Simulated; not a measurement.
## Computed properties of GaSe

GaSe:
```xyz
8
Lattice="3.7718 0.0000 0.0000 -1.8859 3.2665 0.0000 0.0000 0.0000 16.6933" Properties=species:S:1:pos:R:3 pbc="T T T"
Ga     0.0000     2.1777     2.9536
Ga     1.8859     1.0888    13.7397
Ga     1.8859     1.0888    11.3003
Ga     0.0000     2.1777     5.3930
Se     0.0000     2.1777    10.1473
Se     1.8859     1.0888     6.5460
Se     1.8859     1.0888     1.8007
Se     0.0000     2.1777    14.8926
```

Space group P6_3/mmc (No. 194); conventional cell a = 3.7718 Å, b = 3.7718 Å, c = 16.6933 Å, α = 90.00°, β = 90.00°, γ = 120.00°.

Method: DFT-r²SCAN with PAW potentials. The cell and atoms are relaxed at this level. Other levels are named where they apply.

Cell and energy:

```yaml
volume_per_atom: 25.71 Å³
density: 4.80 g/cm³
Formation energy from the elements (no fitted shifts): -0.69 eV/atom
```

Electronic structure:

```yaml
band_gap: 1.60 eV (direct)
valence_band_maximum: at Γ
conduction_band_minimum: at Γ
```

Measured values beside these (the calculation is for a static lattice, so differences also hold thermal and zero-point effects unless the basis says static lattice):

```tsv
quantity	measured	r²SCAN	basis and source
gap (eV)	2.02	1.60 (no spin–orbit coupling)	temperature not stated; as given in Sangtae Kim, Miso Lee, Changho Hong et al., Scientific Data (2020), doi:10.1038/s41597-020-00723-8
```

Symmetry was held in the r²SCAN relaxation. A crystal of weakly bound layers computed without a dispersion correction: the cell and the soft elastic constants depend strongly on that. The references are the lowest solids computed at this level, not always the standard phases. Spin–orbit coupling is left out wherever it is not named.

Potentials: the earlier of the program's two PAW sets. The files were generated under PBE; for other functionals the program regenerates the frozen cores, and for LDA and PBEsol the local potential too.
